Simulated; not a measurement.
# BNH (quartet): correlated methods under varied settings at distance B1–H3 = 1.898 Å, part 2 of 2

Gaussian basis; the settings change from run to run. The steps go on from the part before.

## Step 9: BCCD(T) on ROHF/def2-SVP

Contents of in.yaml:

```yaml
crystal:
  periodic: [false, false, false]
  atoms:
    - {symbol: B, position_ang: [0.000000, -0.206670, 0.756536]}
    - {symbol: N, position_ang: [0.000000, 0.065983, -0.721453]}
    - {symbol: H, position_ang: [0.000000, 1.299781, 1.911096]}
basis:
  gaussian: {orbitals: def2-SVP}
magnetization: {spin_polarized: false, initial_magnetization: 3}
correlation: {method: bccd_t, electrons: valence}
```

The run is started by

```bash
dft run in.yaml --threads 1 --pin off --events-out ev --progress --plain --max-ram 2393MiB
```

The log of the run:

```text
Functional definition: HF
  name "HF"
  cite "Fock, Z. Phys. 61, 126 (1930) doi:10.1007/BF01340294"
  parent pbe
  exchange = exact_x
  correlation = 0
340 factors; integrals over basis functions are off by at most 1.2e-3 eV
mean field evaluation 1: about -2159.1105 eV, gradient 1.0e1 eV
mean field evaluation 2: about -2159.1121 eV, gradient 1.0e1 eV
mean field evaluation 4: about -2160.4199 eV, gradient 3.2e0 eV
mean field evaluation 8: about -2160.9775 eV, gradient 5.9e-1 eV
mean field evaluation 16: about -2159.1150 eV, gradient 1.0e1 eV
mean field evaluation 32: about -2159.3524 eV, gradient 2.1e-4 eV
mean field evaluation 64: about -2159.3524 eV, gradient 4.0e-3 eV
mean field evaluation 96: about -2159.3524 eV, gradient 4.5e-2 eV
mean field evaluation 128: about -2159.3523 eV, gradient 9.1e-2 eV
mean field evaluation 160: about -2153.8866 eV, gradient 6.0e-3 eV
mean field evaluation 192: about -2158.1802 eV, gradient 7.3e-2 eV
mean field evaluation 224: about -2158.5883 eV, gradient 3.5e0 eV
mean field evaluation 256: about -2158.6578 eV, gradient 9.7e-1 eV
mean field evaluation 288: about -2153.3734 eV, gradient 1.6e-1 eV
mean field evaluation 320: about -2159.1394 eV, gradient 1.8e-1 eV
mean field evaluation 352: about -2159.1383 eV, gradient 1.6e-1 eV
mean field evaluation 384: about -2156.9638 eV, gradient 1.8e1 eV
mean field evaluation 416: about -2158.1806 eV, gradient 2.1e-2 eV
mean field evaluation 448: about -2159.3524 eV, gradient 2.6e-6 eV
mean field evaluation 480: about -2155.6204 eV, gradient 9.5e0 eV
mean field evaluation 512: about -2155.5005 eV, gradient 2.1e-1 eV
mean field evaluation 544: about -2158.9046 eV, gradient 6.5e0 eV
mean field evaluation 576: about -2159.0006 eV, gradient 2.2e-1 eV
mean field evaluation 608: about -2158.1806 eV, gradient 4.1e-4 eV
mean field -2160.99341536 eV, -79.4150432404 hartree, gradient 8.4e-6 eV, S^2 3.750000; 11 other end points of the search recorded, 0 dependent functions left out
mean field evaluation 640: about -2161.4549 eV, gradient 4.8e-1 eV
determinant -2160.99341536 eV, -79.4150432404 hartree, with singles and doubles -2166.45183702 eV, -79.6156365368 hartree
determinant -2159.35242016 eV, -79.3547377793 hartree, with singles and doubles -2165.50381347 eV, -79.5807973139 hartree
determinant -2159.20510354 eV, -79.3493239932 hartree, with singles and doubles -2165.47149427 eV, -79.5796096050 hartree
determinant -2159.03207552 eV, -79.3429653308 hartree, with singles and doubles -2165.36221607 eV, -79.5755937053 hartree
determinant -2158.18063466 eV, -79.3116754564 hartree, with singles and doubles -2164.19846480 eV, -79.5328266350 hartree
2 core orbitals not correlated: weight in the atoms' cores, before any rotation towards them, 1.000 or more for the frozen orbitals, at most 0.000 for the correlated occupied ones
reference -2160.99341536 eV, -79.4150432404 hartree; 6, 3 occupied and 25, 28 virtual orbitals, 340 factors
second order -4.29308550 eV of doubles, -0.13952559 eV of singles
cycle   1  -5.47529730 eV  change   -1.7e-2 eV  update   1.8e-2
cycle   2  -5.47453931 eV  change    7.6e-4 eV  update   1.1e-2
cycle   3  -5.47128981 eV  change    3.2e-3 eV  update   9.1e-3
cycle   4  -5.47301355 eV  change   -1.7e-3 eV  update   5.5e-3
cycle   5  -5.47293509 eV  change    7.8e-5 eV  update   3.3e-3
cycle   6  -5.47334568 eV  change   -4.1e-4 eV  update   2.4e-3
cycle   7  -5.47435651 eV  change   -1.0e-3 eV  update   1.7e-3
cycle   8  -5.47469707 eV  change   -3.4e-4 eV  update   9.2e-4
cycle   9  -5.47377360 eV  change    9.2e-4 eV  update   4.6e-4
cycle  10  -5.47361444 eV  change    1.6e-4 eV  update   2.5e-4
cycle  11  -5.47361491 eV  change   -4.7e-7 eV  update   1.4e-4
cycle  12  -5.47355063 eV  change    6.4e-5 eV  update   6.8e-5
cycle  13  -5.47355799 eV  change   -7.4e-6 eV  update   3.0e-5
cycle  14  -5.47356931 eV  change   -1.1e-5 eV  update   1.4e-5
cycle  15  -5.47356915 eV  change    1.6e-7 eV  update   7.8e-6
perturbative correction -0.18377673 eV, -0.0067536704 hartree
Total energy: -2166.65076124 eV, -79.6229468670 hartree
```

It took 2.6 s on 1 thread of Arm Neoverse V1, shared host.

From the report: correlation -5.6573 eV; largest double amplitude 0.12.

## Step 10: CISD/cc-pVTZ-DK

Changes to in.yaml since step 9:

```diff
@@ -7,4 +7,4 @@
 basis:
-  gaussian: {orbitals: def2-SVP}
+  gaussian: {orbitals: cc-pVTZ-DK}
 magnetization: {spin_polarized: false, initial_magnetization: 3}
-correlation: {method: bccd_t, electrons: valence}
+correlation: {active_space: {ras: {orbitals: [3, 3, 66], electrons: 9, max_holes: 2, max_particles: 2}, fixed_orbitals: true}}
```

The command is unchanged.

The log of the run:

```text
Functional definition: HF
  name "HF"
  cite "Fock, Z. Phys. 61, 126 (1930) doi:10.1007/BF01340294"
  parent pbe
  exchange = exact_x
  correlation = 0
436 factors; integrals over basis functions are off by at most 1.2e-3 eV
mean field evaluation 1: about -2162.4434 eV, gradient 1.1e1 eV
mean field evaluation 2: about -2162.4465 eV, gradient 1.1e1 eV
mean field evaluation 4: about -2163.7468 eV, gradient 3.6e0 eV
mean field evaluation 8: about -2164.4366 eV, gradient 8.8e-1 eV
mean field evaluation 16: about -2164.4810 eV, gradient 3.4e-5 eV
mean field evaluation 32: about -2163.0571 eV, gradient 2.2e0 eV
mean field evaluation 64: about -2162.9146 eV, gradient 6.9e-1 eV
mean field evaluation 96: about -2162.9077 eV, gradient 3.8e-4 eV
mean field -2164.48095942 eV, -79.5432081209 hartree, gradient 1.9e-6 eV, S^2 3.750000; 8 other end points of the search recorded, 0 dependent functions left out
reference -2164.48095942 eV, -79.5432081209 hartree; 8, 5 occupied and 66, 69 virtual orbitals, 436 factors
state -2170.70123299 eV, -79.7717989583 hartree
Total energy: -2170.70123299 eV, -79.7717989583 hartree
Relativity: scalar
```

Run time: 21 s. Hardware: 1 thread of Arm Neoverse V1, shared host; peak memory 0.28 GiB.

From the report: 269,989 determinants.

## Step 11: All runs side by side

Where basis and cores are those of an earlier FCI/6-31G run (-2165.9318 eV), and the state is the same kind, the miss against it is given. † marks a result that the program doubts.

| level | correlated | functions | energy (eV) | from FCI (meV) | time |
| --- | --- | --- | --- | --- | --- |
| CISD/6-31G | outside noble gas | 20 | -2165.5244 | 407.4 | 0.81 s |
| NEVPT2(5,6)/def2-SVP | valence | 33 | -2165.8540 |  | 0.93 s |
| MRCISD+Q(relaxed)(7,5)/6-31G (excited root 1 of an average) | all | 20 | -2165.0736 |  | 1.3 s |
| MP2 on ROHF/def2-SVP | valence | 33 | -2165.4260 |  | 0.54 s |
| MRCISD+Q(relaxed)(3,4)/6-31G † | all | 20 | -2165.9013 |  | 1 s |
| NEVPT2(3,4)/def2-SVP † | all | 33 | -2165.5278 |  | 0.69 s |
| CASCI(7,8)/6-31G |  | 20 | -2163.1310 | 2800.8 | 0.51 s |
| BCCD(T) on ROHF/def2-SVP | valence | 33 | -2166.6508 |  | 2.6 s |
| CISD/cc-pVTZ-DK | valence | 74 | -2170.7012 |  | 21 s |

## Step 12: Results

The summary covers parts 1 to 2.

| quantity | value |
| --- | --- |
| runs | 9 |
| quickest | CASCI(7,8)/6-31G, 0.51 s |
| slowest | CISD/cc-pVTZ-DK, 21 s |

Total energies in different bases, with other cores or another treatment of relativity can't be set against each other. CISD/cc-pVTZ-DK took 41 times as long as CASCI(7,8)/6-31G; the jobs differ in more than the method. Hartree-Fock, CASSCF and CASCI lack dynamic correlation by design.
